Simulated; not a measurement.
**CH5FN2S2: inputs that go wrong**

3 inputs were typed for CH5FN2S2. Each is run as it stands; the log then has to tell whether the result can be used.

The runs use an electronic-structure code, Gaussian basis; the settings change from run to run.

## 1. The geometry

The structure was relaxed beforehand with PBE0-D4 in a triple-zeta def2 set.

SMILES `NC(N)(F)SS`, 11 atoms, charge 0, spin multiplicity 1.

Atoms are counted from 1 here; the program's logs count them from 0.

Bond lengths: N1–C2 1.403 Å, N1–H7 1.010 Å, N1–H8 1.012 Å, C2–N3 1.410 Å, C2–F4 1.391 Å, C2–S5 1.868 Å, N3–H9 1.013 Å, N3–H10 1.011 Å, S5–S6 2.030 Å, S6–H11 1.348 Å. Angles: C2–N1–H7 112.3°, C2–N1–H8 110.5°, H7–N1–H8 110.9°, N1–C2–N3 110.5°, N1–C2–F4 113.6°, N1–C2–S5 104.3°, N3–C2–F4 105.9°, N3–C2–S5 116.7°, F4–C2–S5 106.1°, C2–N3–H9 110.0°, C2–N3–H10 110.2°, H9–N3–H10 109.5°, C2–S5–S6 101.4°, S5–S6–H11 99.3°.

## 2. Attempt 1

in.yaml

```yaml
crystal:
  periodic: [false, false, false]
  atoms:
    - {symbol: N, position_ang: [-0.113412, -0.609963, -1.610394]}
    - {symbol: C, position_ang: [0.086424, -0.244077, -0.270814]}
    - {symbol: N, position_ang: [1.349446, 0.361839, -0.108364]}
    - {symbol: F, position_ang: [0.063915, -1.320976, 0.608889]}
    - {symbol: Xx, position_ang: [-1.405069, 0.799391, 0.150122]}
    - {symbol: S, position_ang: [-1.033658, 1.266002, 2.090151]}
    - {symbol: H, position_ang: [-0.966721, -1.134724, -1.740905]}
    - {symbol: H, position_ang: [0.684653, -1.125116, -1.959790]}
    - {symbol: H, position_ang: [1.494028, 0.607816, 0.863836]}
    - {symbol: H, position_ang: [1.413046, 1.194015, -0.679535]}
    - {symbol: H, position_ang: [-1.507151, 0.148994, 2.677304]}
basis:
  gaussian: {orbitals: def2-SVPD}
hamiltonian: {xc: {name: B3LYP5}}
output: {forces: true}
```

Command:

```console
$ dft run in.yaml --threads 4 --pin off --events-out ev --progress --plain --max-ram 10444MiB
```

The program printed:

```text
Error: YAML parse error: error: line 8 column 16: `Xx` is not an element symbol (H … Og, case-exact)
  --> <input>:8:16
   |
 6 |     - {symbol: N, position_ang: [1.349446, 0.361839, -0.108364]}
 7 |     - {symbol: F, position_ang: [0.063915, -1.320976, 0.608889]}
 8 |     - {symbol: Xx, position_ang: [-1.405069, 0.799391, 0.150122]}
   |                ^ `Xx` is not an element symbol (H … Og, case-exact)
 9 |     - {symbol: S, position_ang: [-1.033658, 1.266002, 2.090151]}
10 |     - {symbol: H, position_ang: [-0.966721, -1.134724, -1.740905]}
   |
```

Run time: 0.05 s. Hardware: 4 threads of Intel Xeon 6975P-C, shared host.

**Diagnosis.** Refused before any calculation. An element symbol is wrong. To mend it, correct the symbol.

## 3. Attempt 2

in.yaml

```yaml
crystal:
  periodic: [false, false, false]
  atoms:
    - {symbol: N, position_ang: [-0.113412, -0.609963, -1.610394]}
    - {symbol: C, position_ang: [0.086424, -0.244077, -0.270814]}
    - {symbol: N, position_ang: [1.349446, 0.361839, -0.108364]}
    - {symbol: F, position_ang: [0.063915, -1.320976, 0.608889]}
    - {symbol: S, position_ang: [-1.405069, 0.799391, 0.150122]}
    - {symbol: S, position_ang: [-1.033658, 1.266002, 2.090151]}
    - {symbol: H, position_ang: [-0.966721, -1.134724, -1.740905]}
    - {symbol: H, position_ang: [0.684653, -1.125116, -1.959790]}
    - {symbol: H, position_ang: [1.494028, 0.607816, 0.863836]}
    - {symbol: H, position_ang: [1.413046, 1.194015, -0.679535]}
    - {symbol: H, position_ang: [-1.507151, 0.148994, 2.677304]}
basis:
  gaussian: {orbitals: cc-pVTZ-PP}
hamiltonian: {xc: {name: PBE}}
output: {forces: true}
```

Same command.

The program printed:

```text
Functional definition: PBE
  name "PBE"
  cite "Perdew, Burke & Ernzerhof, Phys. Rev. Lett. 77, 3865 (1996) doi:10.1103/PhysRevLett.77.3865"
  parent pbe
  parameter kappa = 0.804
  parameter beta = 0.06672455060314922
  exchange = pbe_x(kappa = kappa, mu = beta*pi^2/3)
  correlation = pbe_c(beta = beta)
Error: <dir> the basis set cc-pVTZ-PP has no functions for N
```

It took 0.05 s on 4 threads of Intel Xeon 6975P-C, shared host.

What is wrong: Refused before any calculation. The basis set is misnamed or doesn't suit the job. Cure: name an orbital basis set that the library holds for every element here.

## 4. Attempt 3

in.yaml

```yaml
crystal:
  periodic: [false, false, false]
  atoms:
    - {symbol: N, position_ang: [-0.113412, -0.609963, -1.610394]}
    - {symbol: C, position_ang: [0.086424, -0.244077, -0.270814]}
    - {symbol: N, position_ang: [1.349446, 0.361839, -0.108364]}
    - {symbol: F, position_ang: [0.063915, -1.320976, 0.608889]}
    - {symbol: S, position_ang: [-1.405069, 0.799391, 0.150122]}
    - {symbol: S, position_ang: [-1.033658, 1.266002, 2.090151]}
    - {symbol: H, position_ang: [-0.966721, -1.134724, -1.740905]}
    - {symbol: H, position_ang: [0.684653, -1.125116, -1.959790]}
    - {symbol: H, position_ang: [1.494028, 0.607816, 0.863836]}
    - {symbol: h, position_ang: [1.413046, 1.194015, -0.679535]}
    - {symbol: H, position_ang: [-1.507151, 0.148994, 2.677304]}
basis:
  gaussian: {orbitals: ANO-RCC-VTZP, nuclear_model: gaussian}
hamiltonian: {xc: {name: B3LYP5}}
output: {forces: true}
```

The command is unchanged.

The program printed:

```text
Error: YAML parse error: error: line 13 column 16: `h` is not an element symbol (H … Og, case-exact)
  --> <input>:13:16
   |
11 |     - {symbol: H, position_ang: [0.684653, -1.125116, -1.959790]}
12 |     - {symbol: H, position_ang: [1.494028, 0.607816, 0.863836]}
13 |     - {symbol: h, position_ang: [1.413046, 1.194015, -0.679535]}
   |                ^ `h` is not an element symbol (H … Og, case-exact)
14 |     - {symbol: H, position_ang: [-1.507151, 0.148994, 2.677304]}
15 | basis:
   |
```

Wall time 0.05 s (4 threads of Intel Xeon 6975P-C, shared host).

Diagnosis: Refused before any calculation. An element symbol is wrong. To mend it, correct the symbol.

## 5. Summary

```csv
attempt,level,ended,cause,time
1,B3LYP5/def2-SVPD,refused,an element symbol is wrong,0.05 s
2,PBE/cc-pVTZ-PP,refused,the basis set is misnamed or doesn't suit the job,0.05 s
3,B3LYP5/ANO-RCC-VTZP,refused,an element symbol is wrong,0.05 s
```

In words: 3 refused. A refusal costs next to no computing time.
